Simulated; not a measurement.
P:
```
CELL_PARAMETERS angstrom
      1.65532    -5.64712     0.00000
      1.65532     5.64712     0.00000
      0.00000     0.00000     4.56555
ATOMIC_POSITIONS crystal
  P  0.40609 0.59391 0.58652
  P  0.59391 0.40609 0.41348
  P  0.90609 0.09391 0.91348
  P  0.09391 0.90609 0.08652
```

Relaxed with PBE. Special points in fractions of this cell's reciprocal vectors: Γ (0.000, 0.000, 0.000); Y (-0.500, 0.500, 0.000); C0 (-0.271, 0.729, 0.000); Σ0 (0.271, 0.271, 0.000); Z (0.000, 0.000, 0.500); A0 (0.271, 0.271, 0.500); E0 (-0.271, 0.729, 0.500); T (-0.500, 0.500, 0.500); S (0.000, 0.500, 0.000); R (0.000, 0.500, 0.500).

Task: List the band energies nearest the valence-band maximum at these points for DFT-PBE with PAW potentials.

Result: In eV from the valence-band maximum; about four levels below and three above (degenerate sets whole), none deeper than 8.9 eV; points with the same levels are listed once.

```
k                     below                above
--  -----------------------  -------------------
Γ   -3.80 -2.61 -2.30 -0.98       0.74 1.21 2.08
Y    -3.87 -2.18 -1.60 0.00       0.14 1.03 2.23
C0  -3.41 -3.20 -2.46 -2.30       0.74 0.92 1.34
Z   -3.01 -3.01 -1.51 -1.51  1.56 1.56 2.98 2.98
A0  -4.68 -4.68 -1.61 -1.61  1.86 1.86 3.37 3.37
T   -2.77 -2.77 -1.79 -1.79  1.54 1.54 2.57 2.57
S   -3.20 -3.20 -2.47 -2.47  0.76 0.76 1.54 1.54
R   -5.14 -5.14 -1.68 -1.68  1.81 1.81 3.47 3.47
```

Space group Cmce (black phosphorus). Symmetry was held in the PBE relaxation. The volume lies 12 % above the measured one (temperature not stated; as given in S. Appalakondaiah, G. Vaitheeswaran, S. Lebègue et al., Physical Review B (2012), arXiv:1211.3512). A crystal of weakly bound layers computed without a dispersion correction: the cell and the soft elastic constants depend strongly on that.

Potentials: the earlier of the program's two PAW sets.
